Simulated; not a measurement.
**SiH2 (singlet): B2PLYP, RKS PBE0, RPA-PBE over a scan of the scale of all distances, cc-pVDZ**

How well do these functionals follow the top wave-function level for SiH2 (singlet) over a scan of the scale of all distances?

Computed with an electronic-structure code, Gaussian basis. Level: cc-pVDZ, all electrons in the functionals, frozen cores in the correlation of double hybrids and RPA.

To be run: B2PLYP, RKS PBE0, RPA-PBE, at 0.864; 1.000; 1.102; 1.322; 1.472; 1.730; 1.980; 2.399.

16 further runs of the same task are left out: 2 for a mislabelled method, 10 that didn't finish, 4 set aside as unsound or not needed.

## Step 1: The system

The geometry derives from a PBE0/def2-TZVP stationary point (not a proven minimum). All distances are scaled together.

3 atoms, charge 0, spin multiplicity 1.

Atoms are counted from 1 here; the program's logs count them from 0.

Bond lengths: Si1–H2 1.526 Å, Si1–H3 1.526 Å. Angles: H2–Si1–H3 91.2°.

No dispersion term is added.

The geometry shown and the zero of energy belong to the point 1.000. The yardstick, FCI, and other wave-function levels (R restricted, U unrestricted, valence and pair active spaces) come from earlier runs.

## Step 2: B2PLYP, 0.864

Contents of in.yaml:

```yaml
crystal:
  periodic: [false, false, false]
  atoms:
    - {symbol: Si, position_ang: [0.000000, -0.061756, 0.000000]}
    - {symbol: H, position_ang: [0.000000, 0.860395, -0.941770]}
    - {symbol: H, position_ang: [0.000000, 0.860395, 0.941770]}
basis:
  gaussian: {orbitals: cc-pVDZ}
magnetization: {spin_polarized: true, initial_magnetization: 0}
hamiltonian: {xc: {name: B2PLYP}}
correlation: {electrons: outside_noble_gas}
```

On the command line:

```console
dft run in.yaml --threads 1 --pin off --events-out ev --progress --plain --max-ram 2393MiB
```

What it wrote:

```text
Functional definition: B2PLYP
  name "B2PLYP"
  cite "Grimme, J. Chem. Phys. 124, 034108 (2006) doi:10.1063/1.2148954"
  cite "Becke, Phys. Rev. A 38, 3098 (1988) doi:10.1103/PhysRevA.38.3098"
  cite "Lee, Yang & Parr, Phys. Rev. B 37, 785 (1988) doi:10.1103/PhysRevB.37.785"
  parameter a = 0.53
  parameter c = 0.27
  exchange = (1 - a)*b88_x + a*exact_x
  correlation = (1 - c)*lyp_c + c*(mp2_os + mp2_ss)
271 factors; integrals over basis functions are off by at most 9.9e-4 eV
mean field evaluation 1: about -7902.3169 eV, gradient 4.4e0 eV
mean field evaluation 2: about -7902.3173 eV, gradient 4.4e0 eV
mean field evaluation 4: about -7902.4680 eV, gradient 1.5e-1 eV
mean field evaluation 8: about -7902.4682 eV, gradient 3.5e-4 eV
mean field evaluation 16: about -7902.4791 eV, gradient 2.7e-1 eV
mean field evaluation 32: about -7902.3789 eV, gradient 1.0e0 eV
mean field -7902.48009476 eV, -290.4107869890 hartree, gradient 2.1e-6 eV, S^2 0.161290; 4 other end points of the search recorded, 0 dependent functions left out
5 core orbitals not correlated: weight in the atoms' cores, before any rotation towards them, 1.000 or more for the frozen orbitals, at most 0.000 for the correlated occupied ones
reference -7902.48020428 eV, -290.4107910139 hartree; 3, 3 occupied and 20, 20 virtual orbitals, 271 factors
second order -2.87101571 eV of doubles, -0.00000000 eV of singles
Total energy: -7903.25537852 eV, -290.4392781418 hartree
```

It took 1.5 s on 1 thread of Arm Neoverse V1, shared host.

From the report: ⟨S²⟩ of the determinant 0.161 (pure singlet: 0.00).

## Step 3: B2PLYP, 1.000

Contents of in.yaml:

```yaml
crystal:
  periodic: [false, false, false]
  atoms:
    - {symbol: Si, position_ang: [0.000000, -0.071477, 0.000000]}
    - {symbol: H, position_ang: [0.000000, 0.995827, -1.090012]}
    - {symbol: H, position_ang: [0.000000, 0.995827, 1.090012]}
basis:
  gaussian: {orbitals: cc-pVDZ}
magnetization: {spin_polarized: true, initial_magnetization: 0}
hamiltonian: {xc: {name: B2PLYP}}
correlation: {electrons: outside_noble_gas}
```

Launched as before.

What it wrote (excerpt; [...] marks lines left out):

```text
Functional definition: B2PLYP
  name "B2PLYP"
  cite "Grimme, J. Chem. Phys. 124, 034108 (2006) doi:10.1063/1.2148954"
  cite "Becke, Phys. Rev. A 38, 3098 (1988) doi:10.1103/PhysRevA.38.3098"
  cite "Lee, Yang & Parr, Phys. Rev. B 37, 785 (1988) doi:10.1103/PhysRevB.37.785"
[...]
271 factors; integrals over basis functions are off by at most 1.3e-3 eV
[...]
mean field -7903.42438381 eV, -290.4454889716 hartree, gradient 7.2e-7 eV, S^2 0.042299; 4 other end points of the search recorded, 0 dependent functions left out
5 core orbitals not correlated: weight in the atoms' cores, before any rotation towards them, 1.000 or more for the frozen orbitals, at most 0.000 for the correlated occupied ones
reference -7903.42449747 eV, -290.4454931487 hartree; 3, 3 occupied and 20, 20 virtual orbitals, 271 factors
second order -3.00962830 eV of doubles, -0.00000000 eV of singles
Total energy: -7904.23709711 eV, -290.4753556346 hartree
```

Wall time 1.4 s (1 thread of Arm Neoverse V1, shared host).

From the report: ⟨S²⟩ of the determinant 0.042 (pure singlet: 0.00).

## Step 4: B2PLYP, 1.102

Contents of in.yaml:

```yaml
crystal:
  periodic: [false, false, false]
  atoms:
    - {symbol: Si, position_ang: [0.000000, -0.078768, 0.000000]}
    - {symbol: H, position_ang: [0.000000, 1.097401, -1.201193]}
    - {symbol: H, position_ang: [0.000000, 1.097401, 1.201193]}
basis:
  gaussian: {orbitals: cc-pVDZ}
magnetization: {spin_polarized: true, initial_magnetization: 0}
hamiltonian: {xc: {name: B2PLYP}}
correlation: {electrons: outside_noble_gas}
```

The command is unchanged.

What it wrote (excerpt; [...] marks lines left out):

```text
Functional definition: B2PLYP
  name "B2PLYP"
  cite "Grimme, J. Chem. Phys. 124, 034108 (2006) doi:10.1063/1.2148954"
  cite "Becke, Phys. Rev. A 38, 3098 (1988) doi:10.1103/PhysRevA.38.3098"
  cite "Lee, Yang & Parr, Phys. Rev. B 37, 785 (1988) doi:10.1103/PhysRevB.37.785"
[...]
273 factors; integrals over basis functions are off by at most 7.8e-4 eV
[...]
mean field -7903.13767653 eV, -290.4349526733 hartree, gradient 6.5e-6 eV, S^2 0.000000; 2 other end points of the search recorded, 0 dependent functions left out
5 core orbitals not correlated: weight in the atoms' cores, before any rotation towards them, 1.000 or more for the frozen orbitals, at most 0.000 for the correlated occupied ones
reference -7903.13779345 eV, -290.4349569699 hartree; 3, 3 occupied and 20, 20 virtual orbitals, 273 factors
second order -3.11030057 eV of doubles, -0.00000000 eV of singles
Total energy: -7903.97757460 eV, -290.4658183581 hartree
```

Run time: 0.9 s. Hardware: 1 thread of Arm Neoverse V1, shared host.

From the report: ⟨S²⟩ of the determinant 0.000 (pure singlet: 0.00).

From 1.000: +0.260 eV.

## Step 5: B2PLYP, 1.322

Contents of in.yaml:

```yaml
crystal:
  periodic: [false, false, false]
  atoms:
    - {symbol: Si, position_ang: [0.000000, -0.094493, 0.000000]}
    - {symbol: H, position_ang: [0.000000, 1.316483, -1.440996]}
    - {symbol: H, position_ang: [0.000000, 1.316483, 1.440996]}
basis:
  gaussian: {orbitals: cc-pVDZ}
magnetization: {spin_polarized: true, initial_magnetization: 0}
hamiltonian: {xc: {name: B2PLYP}}
correlation: {electrons: outside_noble_gas}
```

Launched as before.

What it wrote (excerpt; [...] marks lines left out):

```text
Functional definition: B2PLYP
  name "B2PLYP"
  cite "Grimme, J. Chem. Phys. 124, 034108 (2006) doi:10.1063/1.2148954"
  cite "Becke, Phys. Rev. A 38, 3098 (1988) doi:10.1103/PhysRevA.38.3098"
  cite "Lee, Yang & Parr, Phys. Rev. B 37, 785 (1988) doi:10.1103/PhysRevB.37.785"
[...]
275 factors; integrals over basis functions are off by at most 9.2e-4 eV
[...]
mean field -7901.45176436 eV, -290.3729965440 hartree, gradient 3.0e-6 eV, S^2 0.000000; 4 other end points of the search recorded, 0 dependent functions left out
5 core orbitals not correlated: weight in the atoms' cores, before any rotation towards them, 1.000 or more for the frozen orbitals, at most 0.000 for the correlated occupied ones
reference -7901.45189011 eV, -290.3730011650 hartree; 3, 3 occupied and 20, 20 virtual orbitals, 275 factors
second order -3.34836908 eV of doubles, -0.00000000 eV of singles
Total energy: -7902.35594976 eV, -290.4062247445 hartree
```

It took 0.84 s on 1 thread of Arm Neoverse V1, shared host.

From the report: ⟨S²⟩ of the determinant 0.000 (pure singlet: 0.00).

From 1.000: +1.881 eV.

## Step 6: B2PLYP, 1.472

Contents of in.yaml:

```yaml
crystal:
  periodic: [false, false, false]
  atoms:
    - {symbol: Si, position_ang: [0.000000, -0.105214, 0.000000]}
    - {symbol: H, position_ang: [0.000000, 1.465857, -1.604498]}
    - {symbol: H, position_ang: [0.000000, 1.465857, 1.604498]}
basis:
  gaussian: {orbitals: cc-pVDZ}
magnetization: {spin_polarized: true, initial_magnetization: 0}
hamiltonian: {xc: {name: B2PLYP}}
correlation: {electrons: outside_noble_gas}
```

Same command.

What it wrote (excerpt; [...] marks lines left out):

```text
Functional definition: B2PLYP
  name "B2PLYP"
  cite "Grimme, J. Chem. Phys. 124, 034108 (2006) doi:10.1063/1.2148954"
  cite "Becke, Phys. Rev. A 38, 3098 (1988) doi:10.1103/PhysRevA.38.3098"
  cite "Lee, Yang & Parr, Phys. Rev. B 37, 785 (1988) doi:10.1103/PhysRevB.37.785"
[...]
271 factors; integrals over basis functions are off by at most 1.5e-3 eV
[...]
mean field -7900.09183656 eV, -290.3230201188 hartree, gradient 7.8e-6 eV, S^2 0.000000; 6 other end points of the search recorded, 0 dependent functions left out
5 core orbitals not correlated: weight in the atoms' cores, before any rotation towards them, 1.000 or more for the frozen orbitals, at most 0.000 for the correlated occupied ones
reference -7900.09197010 eV, -290.3230250265 hartree; 3, 3 occupied and 20, 20 virtual orbitals, 271 factors
second order -3.61238840 eV of doubles, -0.00000000 eV of singles
Total energy: -7901.06731497 eV, -290.3588682892 hartree
```

Run time: 1.6 s. Hardware: 1 thread of Arm Neoverse V1, shared host.

From the report: ⟨S²⟩ of the determinant 0.000 (pure singlet: 0.00).

From 1.000: +3.170 eV.

## Step 7: B2PLYP, 1.730

Contents of in.yaml:

```yaml
crystal:
  periodic: [false, false, false]
  atoms:
    - {symbol: Si, position_ang: [0.000000, -0.123655, 0.000000]}
    - {symbol: H, position_ang: [0.000000, 1.722781, -1.885721]}
    - {symbol: H, position_ang: [0.000000, 1.722781, 1.885721]}
basis:
  gaussian: {orbitals: cc-pVDZ}
magnetization: {spin_polarized: true, initial_magnetization: 0}
hamiltonian: {xc: {name: B2PLYP}}
correlation: {electrons: outside_noble_gas}
```

Launched as before.

What it wrote (excerpt; [...] marks lines left out):

```text
Functional definition: B2PLYP
  name "B2PLYP"
  cite "Grimme, J. Chem. Phys. 124, 034108 (2006) doi:10.1063/1.2148954"
  cite "Becke, Phys. Rev. A 38, 3098 (1988) doi:10.1103/PhysRevA.38.3098"
  cite "Lee, Yang & Parr, Phys. Rev. B 37, 785 (1988) doi:10.1103/PhysRevB.37.785"
[...]
273 factors; integrals over basis functions are off by at most 7.4e-4 eV
[...]
mean field -7898.56216117 eV, -290.2668055854 hartree, gradient 2.9e-6 eV, S^2 1.162497; 11 other end points of the search recorded, 0 dependent functions left out
5 core orbitals not correlated: weight in the atoms' cores, before any rotation towards them, 1.000 or more for the frozen orbitals, at most 0.000 for the correlated occupied ones
reference -7898.56230564 eV, -290.2668108943 hartree; 3, 3 occupied and 20, 20 virtual orbitals, 273 factors
second order -2.23671310 eV of doubles, -0.00000000 eV of singles
Total energy: -7899.16621817 eV, -290.2890042707 hartree
```

Run time: 2.5 s. Hardware: 1 thread of Arm Neoverse V1, shared host.

From the report: ⟨S²⟩ of the determinant 1.162 (pure singlet: 0.00). The determinant is far from a pure spin state, so its energy mixes those of several spin states (harmless only where they are near-degenerate, as at dissociation).

From 1.000: +5.071 eV.

## Step 8: B2PLYP, 1.980

Contents of in.yaml:

```yaml
crystal:
  periodic: [false, false, false]
  atoms:
    - {symbol: Si, position_ang: [0.000000, -0.141524, 0.000000]}
    - {symbol: H, position_ang: [0.000000, 1.971737, -2.158224]}
    - {symbol: H, position_ang: [0.000000, 1.971737, 2.158224]}
basis:
  gaussian: {orbitals: cc-pVDZ}
magnetization: {spin_polarized: true, initial_magnetization: 0}
hamiltonian: {xc: {name: B2PLYP}}
correlation: {electrons: outside_noble_gas}
```

Same command.

What it wrote (excerpt; [...] marks lines left out):

```text
Functional definition: B2PLYP
  name "B2PLYP"
  cite "Grimme, J. Chem. Phys. 124, 034108 (2006) doi:10.1063/1.2148954"
  cite "Becke, Phys. Rev. A 38, 3098 (1988) doi:10.1103/PhysRevA.38.3098"
  cite "Lee, Yang & Parr, Phys. Rev. B 37, 785 (1988) doi:10.1103/PhysRevB.37.785"
[...]
273 factors; integrals over basis functions are off by at most 2.1e-4 eV
[...]
mean field -7897.96210669 eV, -290.2447539900 hartree, gradient 2.8e-6 eV, S^2 1.652445; 13 other end points of the search recorded, 0 dependent functions left out
5 core orbitals not correlated: weight in the atoms' cores, before any rotation towards them, 1.000 or more for the frozen orbitals, at most 0.000 for the correlated occupied ones
reference -7897.96225591 eV, -290.2447594734 hartree; 3, 3 occupied and 20, 20 virtual orbitals, 273 factors
second order -1.81098621 eV of doubles, -0.00000000 eV of singles
Total energy: -7898.45122218 eV, -290.2627286526 hartree
```

Run time: 3.5 s. Hardware: 1 thread of Arm Neoverse V1, shared host.

From the report: ⟨S²⟩ of the determinant 1.652 (pure singlet: 0.00). The determinant is far from a pure spin state, so its energy mixes those of several spin states (harmless only where they are near-degenerate, as at dissociation).

From 1.000: +5.786 eV.

## Step 9: B2PLYP, 2.399

Contents of in.yaml:

```yaml
crystal:
  periodic: [false, false, false]
  atoms:
    - {symbol: Si, position_ang: [0.000000, -0.171473, 0.000000]}
    - {symbol: H, position_ang: [0.000000, 2.388989, -2.614939]}
    - {symbol: H, position_ang: [0.000000, 2.388989, 2.614939]}
basis:
  gaussian: {orbitals: cc-pVDZ}
magnetization: {spin_polarized: true, initial_magnetization: 0}
hamiltonian: {xc: {name: B2PLYP}}
correlation: {electrons: outside_noble_gas}
```

Launched as before.

What it wrote (excerpt; [...] marks lines left out):

```text
Functional definition: B2PLYP
  name "B2PLYP"
  cite "Grimme, J. Chem. Phys. 124, 034108 (2006) doi:10.1063/1.2148954"
  cite "Becke, Phys. Rev. A 38, 3098 (1988) doi:10.1103/PhysRevA.38.3098"
  cite "Lee, Yang & Parr, Phys. Rev. B 37, 785 (1988) doi:10.1103/PhysRevB.37.785"
[...]
275 factors; integrals over basis functions are off by at most 2.2e-4 eV
[...]
mean field -7897.62323266 eV, -290.2323005989 hartree, gradient 2.1e-8 eV, S^2 1.929904; 10 other end points of the search recorded, 0 dependent functions left out
5 core orbitals not correlated: weight in the atoms' cores, before any rotation towards them, 1.000 or more for the frozen orbitals, at most 0.000 for the correlated occupied ones
reference -7897.62339617 eV, -290.2323066077 hartree; 3, 3 occupied and 20, 20 virtual orbitals, 275 factors
second order -1.62382462 eV of doubles, -0.00000000 eV of singles
Total energy: -7898.06182881 eV, -290.2484187103 hartree
```

It took 4.1 s on 1 thread of Arm Neoverse V1, shared host.

From the report: ⟨S²⟩ of the determinant 1.930 (pure singlet: 0.00). The determinant is far from a pure spin state, so its energy mixes those of several spin states (harmless only where they are near-degenerate, as at dissociation).

From 1.000: +6.175 eV.

## Step 10: RKS PBE0, 0.864

Contents of in.yaml:

```yaml
crystal:
  periodic: [false, false, false]
  atoms:
    - {symbol: Si, position_ang: [0.000000, -0.061756, 0.000000]}
    - {symbol: H, position_ang: [0.000000, 0.860395, -0.941770]}
    - {symbol: H, position_ang: [0.000000, 0.860395, 0.941770]}
basis:
  gaussian: {orbitals: cc-pVDZ}
hamiltonian: {xc: {name: PBE0}}
```

Launched as before.

What it wrote:

```text
Functional definition: PBE0
  name "PBE0"
  cite "Adamo & Barone, J. Chem. Phys. 110, 6158 (1999) doi:10.1063/1.478522"
  cite "Perdew, Burke & Ernzerhof, Phys. Rev. Lett. 77, 3865 (1996) doi:10.1103/PhysRevLett.77.3865"
  parent pbe
  parameter a = 0.25
  parameter kappa = 0.804
  parameter beta = 0.06672455060314922
  exchange = (1 - a)*pbe_x(kappa = kappa, mu = beta*pi^2/3) + a*exact_x
  correlation = pbe_c(beta = beta)
271 factors; integrals over basis functions are off by at most 9.9e-4 eV
mean field evaluation 1: about -7902.9654 eV, gradient 8.8e0 eV
mean field evaluation 2: about -7903.2379 eV, gradient 3.0e0 eV
mean field evaluation 4: about -7903.2787 eV, gradient 3.5e-1 eV
mean field evaluation 8: about -7903.2782 eV, gradient 1.9e-4 eV
mean field -7903.27823584 eV, -290.4401181326 hartree, gradient 3.1e-5 eV, S^2 0.000000; 0 other end points of the search recorded, 0 dependent functions left out
reference -7903.27825459 eV, -290.4401188217 hartree; 8, 8 occupied and 20, 20 virtual orbitals, 271 factors
Total energy: -7903.27825459 eV, -290.4401188217 hartree
```

It took 0.3 s on 1 thread of Arm Neoverse V1, shared host.

## Step 11: RKS PBE0, 1.000

Contents of in.yaml:

```yaml
crystal:
  periodic: [false, false, false]
  atoms:
    - {symbol: Si, position_ang: [0.000000, -0.071477, 0.000000]}
    - {symbol: H, position_ang: [0.000000, 0.995827, -1.090012]}
    - {symbol: H, position_ang: [0.000000, 0.995827, 1.090012]}
basis:
  gaussian: {orbitals: cc-pVDZ}
hamiltonian: {xc: {name: PBE0}}
```

Launched as before.

What it wrote:

```text
Functional definition: PBE0
  name "PBE0"
  cite "Adamo & Barone, J. Chem. Phys. 110, 6158 (1999) doi:10.1063/1.478522"
  cite "Perdew, Burke & Ernzerhof, Phys. Rev. Lett. 77, 3865 (1996) doi:10.1103/PhysRevLett.77.3865"
  parent pbe
  parameter a = 0.25
  parameter kappa = 0.804
  parameter beta = 0.06672455060314922
  exchange = (1 - a)*pbe_x(kappa = kappa, mu = beta*pi^2/3) + a*exact_x
  correlation = pbe_c(beta = beta)
271 factors; integrals over basis functions are off by at most 1.3e-3 eV
mean field evaluation 1: about -7904.0684 eV, gradient 7.2e0 eV
mean field evaluation 2: about -7904.2595 eV, gradient 2.9e0 eV
mean field evaluation 4: about -7904.3009 eV, gradient 6.4e-2 eV
mean field evaluation 8: about -7904.2992 eV, gradient 5.5e-4 eV
mean field -7904.29919131 eV, -290.4776375541 hartree, gradient 2.9e-5 eV, S^2 0.000000; 0 other end points of the search recorded, 0 dependent functions left out
reference -7904.29921049 eV, -290.4776382591 hartree; 8, 8 occupied and 20, 20 virtual orbitals, 271 factors
Total energy: -7904.29921049 eV, -290.4776382591 hartree
```

Run time: 0.3 s. Hardware: 1 thread of Arm Neoverse V1, shared host.

## Step 12: RKS PBE0, 1.102

Contents of in.yaml:

```yaml
crystal:
  periodic: [false, false, false]
  atoms:
    - {symbol: Si, position_ang: [0.000000, -0.078768, 0.000000]}
    - {symbol: H, position_ang: [0.000000, 1.097401, -1.201193]}
    - {symbol: H, position_ang: [0.000000, 1.097401, 1.201193]}
basis:
  gaussian: {orbitals: cc-pVDZ}
hamiltonian: {xc: {name: PBE0}}
```

Launched as before.

What it wrote:

```text
Functional definition: PBE0
  name "PBE0"
  cite "Adamo & Barone, J. Chem. Phys. 110, 6158 (1999) doi:10.1063/1.478522"
  cite "Perdew, Burke & Ernzerhof, Phys. Rev. Lett. 77, 3865 (1996) doi:10.1103/PhysRevLett.77.3865"
  parent pbe
  parameter a = 0.25
  parameter kappa = 0.804
  parameter beta = 0.06672455060314922
  exchange = (1 - a)*pbe_x(kappa = kappa, mu = beta*pi^2/3) + a*exact_x
  correlation = pbe_c(beta = beta)
273 factors; integrals over basis functions are off by at most 7.8e-4 eV
mean field evaluation 1: about -7903.8048 eV, gradient 7.3e0 eV
mean field evaluation 2: about -7903.9727 eV, gradient 4.2e0 eV
mean field evaluation 4: about -7904.0646 eV, gradient 6.3e-2 eV
mean field evaluation 8: about -7904.0627 eV, gradient 8.7e-4 eV
mean field -7904.06271012 eV, -290.4689470306 hartree, gradient 4.4e-5 eV, S^2 0.000000; 0 other end points of the search recorded, 0 dependent functions left out
reference -7904.06272971 eV, -290.4689477507 hartree; 8, 8 occupied and 20, 20 virtual orbitals, 273 factors
Total energy: -7904.06272971 eV, -290.4689477507 hartree
```

Run time: 0.3 s. Hardware: 1 thread of Arm Neoverse V1, shared host.

From 1.000: +0.236 eV.

## Step 13: RKS PBE0, 1.322

Contents of in.yaml:

```yaml
crystal:
  periodic: [false, false, false]
  atoms:
    - {symbol: Si, position_ang: [0.000000, -0.094493, 0.000000]}
    - {symbol: H, position_ang: [0.000000, 1.316483, -1.440996]}
    - {symbol: H, position_ang: [0.000000, 1.316483, 1.440996]}
basis:
  gaussian: {orbitals: cc-pVDZ}
hamiltonian: {xc: {name: PBE0}}
```

Launched as before.

What it wrote:

```text
Functional definition: PBE0
  name "PBE0"
  cite "Adamo & Barone, J. Chem. Phys. 110, 6158 (1999) doi:10.1063/1.478522"
  cite "Perdew, Burke & Ernzerhof, Phys. Rev. Lett. 77, 3865 (1996) doi:10.1103/PhysRevLett.77.3865"
  parent pbe
  parameter a = 0.25
  parameter kappa = 0.804
  parameter beta = 0.06672455060314922
  exchange = (1 - a)*pbe_x(kappa = kappa, mu = beta*pi^2/3) + a*exact_x
  correlation = pbe_c(beta = beta)
275 factors; integrals over basis functions are off by at most 9.2e-4 eV
mean field evaluation 1: about -7901.8304 eV, gradient 1.0e1 eV
mean field evaluation 2: about -7901.5928 eV, gradient 1.2e1 eV
mean field evaluation 4: about -7902.4819 eV, gradient 4.1e-1 eV
mean field evaluation 8: about -7902.4814 eV, gradient 1.4e-3 eV
mean field -7902.48138848 eV, -290.4108345323 hartree, gradient 2.0e-5 eV, S^2 0.000000; 0 other end points of the search recorded, 0 dependent functions left out
reference -7902.48140964 eV, -290.4108353100 hartree; 8, 8 occupied and 20, 20 virtual orbitals, 275 factors
Total energy: -7902.48140964 eV, -290.4108353100 hartree
```

Run time: 0.3 s. Hardware: 1 thread of Arm Neoverse V1, shared host.

From 1.000: +1.818 eV.

(Part 1 of 2 ends here.)
